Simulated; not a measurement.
# H2Cl (doublet): inputs that go wrong at distance H1–H2 along a hydrogen transfer = 1.161 Å

2 inputs are run for H2Cl (doublet) as typed; the log has to tell whether the result can be used and what must change.

Program: an electronic-structure code, Gaussian basis. Level of theory: the settings change from run to run. These are calculated values, not measurements.

## 1. The geometry

The geometry derives from fragments relaxed apart (PBE0/def2-TZVP) and kept rigid, so it is no stationary point. A hydrogen atom is moved between rigid fragments.

3 atoms, charge 0, spin multiplicity 2.

Atoms are counted from 1 here; the program's logs count them from 0.

Bond lengths: H2–Cl3 1.517 Å.

## 2. Input 1

in.yaml reads:

```yaml
crystal:
  periodic: [false, false, false]
  atoms:
    - {symbol: H, position_ang: [0.000000, 0.000000, -1.279667]}
    - {symbol: H, position_ang: [0.000000, 0.000000, -0.118667]}
    - {symbol: Cl, position_ang: [0.000000, 0.000000, 1.398333]}
basis:
  gaussian: {orbitals: 6-31G}
magnetization: {spin_polarized: false, initial_magnetization: 1}
correlation: {method: sc_nevpt2, electrons: outside_noble_gas, active_space: {window: {electrons: 5, orbitals: 3}}}
output: {forces: true}
```

Run with:

```sh
$ dft run in.yaml --threads 1 --pin off --events-out ev --progress --plain --max-ram 2393MiB
```

What it wrote:

```text
Functional definition: HF
  name "HF"
  cite "Fock, Z. Phys. 61, 126 (1930) doi:10.1007/BF01340294"
  parent pbe
  exchange = exact_x
  correlation = 0
204 factors; integrals over basis functions are off by at most 6.4e-4 eV
mean field evaluation 1: about -12530.3794 eV, gradient 1.0e1 eV
mean field evaluation 2: about -12530.3808 eV, gradient 1.0e1 eV
mean field evaluation 4: about -12531.0753 eV, gradient 1.3e0 eV
mean field evaluation 8: about -12531.1304 eV, gradient 4.3e-2 eV
mean field evaluation 16: about -12529.2217 eV, gradient 5.0e-2 eV
mean field evaluation 32: about -12531.1305 eV, gradient 1.8e-6 eV
mean field -12531.13046024 eV, -460.5105505085 hartree, gradient 1.8e-6 eV, S^2 0.750000; 3 other end points of the search recorded, 0 dependent functions left out
reference -12531.13046024 eV, -460.5105505085 hartree; 10, 9 occupied and 7, 8 virtual orbitals, 204 factors
state -12531.13046024 eV, -460.5105505085 hartree
state -12531.13046024 eV, -460.5105505085 hartree; corrected -12532.67913489 eV, -460.5674632523 hartree
WARN: 2 active orbitals are nearly empty or full. The corrections depend on them more than the energy does, and are more stable in an active space without them
the calculation of the forces begins
Error: an active orbital is full or empty, and SC-NEVPT2 has no forces then: leave it out of the active space
```

It took 0.18 s on 1 thread of Arm Neoverse V1, shared host.

Diagnosis: The run stopped with an error. It says: «an active orbital is full or empty, and SC-NEVPT2 has no forces then: leave it out of the active space». Cure: drop the forces, or choose an active space whose orbitals are all partly filled.

## 3. Input 2

in.yaml reads:

```yaml
crystal:
  periodic: [false, false, false]
  atoms:
    - {symbol: H, position_ang: [0.000000, 0.000000, -1.279667]}
    - {symbol: H, position_ang: [0.000000, 0.000000, -0.118667]}
    - {symbol: Cl, position_ang: [0.000000, 0.000000, 1.398333]}
basis:
  gaussian: {orbitals: def2-SVPD}
magnetization: {spin_polarized: false, initial_magnetization: 1}
correlation: {method: sc_nevpt2, electrons: valence, active_space: {window: {electrons: 3, orbitals: 3}, states: [{multiplicity: 2, weights: [1, 1]}], root: 5}}
```

The command is unchanged.

What it wrote:

```text
Error: the active space averages no state 5, counted from zero
```

Wall time 0.03 s (1 thread of Arm Neoverse V1, shared host).

Diagnosis: The run was refused. The root asked for lies beyond the states averaged. Cure: average more states or name a lower root.

## 4. How the runs ended

```tsv
input	level	ended	cause	time
1	NEVPT2(5,3)/6-31G	stopped by an error	an active orbital is full or empty, and SC-NEVPT2 has no forces then: leave it out of the active space	0.18 s
2	NEVPT2(3,3)/def2-SVPD	refused	the root asked for lies beyond the states averaged	0.03 s
```

1 stopped by an error, 1 refused.
